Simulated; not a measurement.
# The cluster Ta₂B₂: one molecule under many settings

Aim: run the cluster Ta₂B₂ under a spread of inputs, and see what each costs and gives.

The runs use an electronic-structure code, Gaussian basis; the settings change from run to run.

1 further run of the same task is left out (set aside as unsound or not needed). Runs told in other sessions of the task aren't counted.

## 1. The geometry

An earlier PBE0-D4 in a triple-zeta def2 set relaxation fixed the geometry. Ta takes a core potential in def2 sets; no spin-orbit term is included.

4 atoms, charge 0, spin multiplicity 1.

Atoms are counted from 1 here; the program's logs count them from 0.

Bond lengths: Ta1–B3 2.040 Å, Ta1–B4 2.040 Å, Ta2–B3 2.040 Å, Ta2–B4 2.040 Å. Angles: B3–Ta1–B4 62.2°, B3–Ta2–B4 62.2°, Ta1–B3–Ta2 76.3°, Ta1–B4–Ta2 76.3°.

As a file:

```xyz
4
B2Ta2
Ta    1.0508    1.7124   -1.4692
Ta   -1.1949    1.7466   -0.3257
B     0.6397    2.1108    0.4891
B     0.1776    0.2375   -0.3626
```

## 2. PBEsol/def2-TZVPD

This run has atoms shaken by 0.03 Å.

The input, in.yaml:

```yaml
crystal:
  periodic: [false, false, false]
  atoms:
    - {symbol: Ta, position_ang: [1.058330, 1.670726, -1.458074]}
    - {symbol: Ta, position_ang: [-1.228775, 1.762947, -0.339414]}
    - {symbol: B, position_ang: [0.674181, 2.136652, 0.482494]}
    - {symbol: B, position_ang: [0.178115, 0.232523, -0.389365]}
basis:
  gaussian: {orbitals: def2-TZVPD}
hamiltonian: {xc: {name: PBEsol}}
scf: {omitted_lower_state_checks: [starts]}
```

On the command line:

```console
$ dft run in.yaml --threads 4 --pin off --events-out ev --progress --plain --max-ram 3916MiB
```

The program printed:

```text
Functional definition: PBEsol
  name "PBEsol"
  cite "Perdew et al., Phys. Rev. Lett. 100, 136406 (2008) doi:10.1103/PhysRevLett.100.136406"
  cite "Perdew, Burke & Ernzerhof, Phys. Rev. Lett. 77, 3865 (1996) doi:10.1103/PhysRevLett.77.3865"
  parent pbesol
  exchange = pbesol_x
  correlation = pbesol_c
these checks for a lower state are left out or cut short: starts
1062 factors; their error is unknown
mean field evaluation 1: about -4411.4373 eV, gradient 1.0e2 eV
mean field evaluation 2: about -4086.0954 eV, gradient 2.8e2 eV
mean field evaluation 4: about -4404.4803 eV, gradient 1.0e2 eV
mean field evaluation 8: about -4437.6289 eV, gradient 1.7e-1 eV
mean field -4437.62927443 eV, -163.0798679023 hartree, gradient 2.2e-5 eV, S^2 0.000000; 0 other end points of the search recorded, 0 dependent functions left out
reference -4437.62931366 eV, -163.0798693438 hartree; 18, 18 occupied and 142, 142 virtual orbitals, 1062 factors
Total energy: -4437.62931366 eV, -163.0798693438 hartree
Checks for a lower state left out: starts
```

Run time: 2.4 s. Hardware: 4 threads of Arm Neoverse V2, shared host.

## 3. BHLYP/def2-mTZVP

Set apart from the defaults: coordinates scaled by 0.92, a point charge of 1.00 e beside it, D3(BJ) with three-body dispersion, relativity set to none.

The input, in.yaml:

```yaml
crystal:
  periodic: [false, false, false]
  atoms:
    - {symbol: Ta, position_ang: [0.966708, 1.575414, -1.351628]}
    - {symbol: Ta, position_ang: [-1.099347, 1.606843, -0.299629]}
    - {symbol: B, position_ang: [0.588539, 1.941908, 0.449983]}
    - {symbol: B, position_ang: [0.163351, 0.218459, -0.333562]}
basis:
  gaussian: {orbitals: def2-mTZVP, point_charges: [{charge: 1.00, position_ang: [4.670, -0.407, 0.854]}]}
hamiltonian: {xc: {name: BHLYP}, dispersion: d3bjatm, pseudopotentials: {relativity: none}}
output: {forces: true}
```

Same command.

The program printed, cut to the lines that bear on the results:

```text
Functional definition: BHLYP
  name "BHLYP"
  cite "Becke, J. Chem. Phys. 98, 1372 (1993) doi:10.1063/1.464304"
  cite "Becke, Phys. Rev. A 38, 3098 (1988) doi:10.1103/PhysRevA.38.3098"
  cite "Lee, Yang & Parr, Phys. Rev. B 37, 785 (1988) doi:10.1103/PhysRevB.37.785"
[...]
1216 factors; integrals over basis functions are off by at most 4.6e-4 eV
[...]
mean field -4437.96228645 eV, -163.0921058681 hartree, gradient 8.5e-5 eV, S^2 0.000000; 0 other end points of the search recorded, 0 dependent functions left out
[...]
reference -4437.96241816 eV, -163.0921107086 hartree; 18, 18 occupied and 92, 92 virtual orbitals, 1216 factors
Total energy: -4438.26597534 eV, -163.1032662289 hartree
Atom 0 at     0.966708     1.575414    -1.351628 Å, force     7.561108     2.202706    -8.930467 eV/Å
Atom 1 at    -1.099347     1.606843    -0.299629 Å, force   -11.259991     2.296752     1.054515 eV/Å
Atom 2 at     0.588539     1.941908     0.449983 Å, force     2.904617     1.325200     5.585346 eV/Å
Atom 3 at     0.163351     0.218459    -0.333562 Å, force     1.122339    -5.914558     2.304467 eV/Å
Dipole moment:    -1.007576     0.676459    -0.919949 e Å
```

Wall time 2.4 s (4 threads of Arm Neoverse V2, shared host).

Largest force 11.907 eV/Å, dipole 7.31 D.

## 4. LC-wPBE/def2-SVPD

This run has multiplicity 3, restricted open-shell orbitals.

The input, in.yaml:

```yaml
crystal:
  periodic: [false, false, false]
  atoms:
    - {symbol: Ta, position_ang: [1.050770, 1.712407, -1.469161]}
    - {symbol: Ta, position_ang: [-1.194942, 1.746568, -0.325684]}
    - {symbol: B, position_ang: [0.639717, 2.110770, 0.489112]}
    - {symbol: B, position_ang: [0.177556, 0.237455, -0.362567]}
basis:
  gaussian: {orbitals: def2-SVPD}
magnetization: {spin_polarized: false, initial_magnetization: 2}
hamiltonian: {xc: {name: LC-wPBE}}
scf: {omitted_lower_state_checks: [starts]}
output: {forces: true}
```

Launched as before.

The program printed, cut to the lines that bear on the results:

```text
Functional definition: LC-wPBE
  name "LC-wPBE"
  cite "Vydrov & Scuseria, J. Chem. Phys. 125, 234109 (2006) doi:10.1063/1.2409292"
  cite "Heyd & Scuseria, J. Chem. Phys. 120, 7274 (2004) doi:10.1063/1.1668634"
  cite "Ernzerhof & Perdew, J. Chem. Phys. 109, 3313 (1998) doi:10.1063/1.476928"
  cite "Perdew, Burke & Ernzerhof, Phys. Rev. Lett. 77, 3865 (1996) doi:10.1103/PhysRevLett.77.3865"
  parent pbe
[...]
950 factors; their error is unknown
422 factors; integrals over basis functions are off by at most 3.0e-5 eV
[...]
mean field -4443.23834114 eV, -163.2859973018 hartree, gradient 1.0e-7 eV, S^2 2.000000; 0 other end points of the search recorded, 0 dependent functions left out
[...]
reference -4443.23834115 eV, -163.2859973020 hartree; 19, 17 occupied and 91, 93 virtual orbitals, 950 factors
Total energy: -4443.23834115 eV, -163.2859973020 hartree
Atom 0 at     1.050770     1.712407    -1.469161 Å, force    -0.432844    -0.344135    -0.502802 eV/Å
Atom 1 at    -1.194942     1.746568    -0.325684 Å, force    -0.160370    -0.348280    -0.641541 eV/Å
Atom 2 at     0.639717     2.110770     0.489112 Å, force     0.517727    -0.190596     1.022473 eV/Å
Atom 3 at     0.177556     0.237455    -0.362567 Å, force     0.075487     0.883012     0.121871 eV/Å
Dipole moment:    -0.292672     0.527226    -0.590539 e Å
Checks for a lower state left out: starts
```

It took 18 s on 4 threads of Arm Neoverse V2, shared host.

Largest force 1.162 eV/Å, dipole 4.05 D.

## 5. All runs side by side

| level | charge | multiplicity | geometry | functions | energy (eV) | time |
| --- | --- | --- | --- | --- | --- | --- |
| PBEsol/def2-TZVPD | 0 | 1 | shaken | 160 | -4437.629 | 2.4 s |
| BHLYP/def2-mTZVP | 0 | 1 | scaled, point charge | 110 | -4438.266 | 2.4 s |
| LC-wPBE/def2-SVPD | 0 | 3 | relaxed | 110 | -4443.238 | 18 s |

## 6. What came out

```
quantity                    value
    runs                        3
quickest  BHLYP/def2-mTZVP, 2.4 s
 slowest  LC-wPBE/def2-SVPD, 18 s
```

**Reading.** The runs differ in state or geometry as well as level, so their energies can't be set against each other. LC-wPBE/def2-SVPD took 7 times as long as BHLYP/def2-mTZVP. The jobs differ in tasks and options as well as level.
